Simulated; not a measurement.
Nb₃Sn (A15 (Cr3Si type), Pm-3n), PBE in a plane-wave PAW code, all energies at zero smearing, with the estimated change up to a 700 eV cutoff added, with one set of potentials and settings (totals compare only within such a set). Cell of 8 atoms (6 Nb, 2 Sn): -39363.853 eV.

```tsv
element	reference phase	E (eV/atom)
Nb	Im-3m, 1 atoms in the cell	-4552.3152
Sn	Fd-3m, 2 atoms in the cell	-6024.2887
```

Formation energy per atom, worked out: (-39363.853 − 6×(-4552.3152) − 2×(-6024.2887))/8 = -0.173 eV/atom (-17 kJ per mol of atoms), at 0 K, without zero-point energy or fitted corrections.

Measured, for comparison: ΔH_f (eV/atom) -0.16 [room temperature; 298 K; as given in Amanda Wang, Ryan Kingsbury, Matthew McDermott et al., Scientific Reports (2021), doi:10.1038/s41598-021-94550-5] against -0.17. The calculation is for a static lattice.

The PBE relaxation kept the symmetry of its start. The run is not spin-polarised. The references are the lowest solids computed at this level, not always the standard phases. Scalar-relativistic: spin–orbit coupling is off unless named, which matters more the heavier the elements.

Potentials: the earlier of the program's two PAW sets.
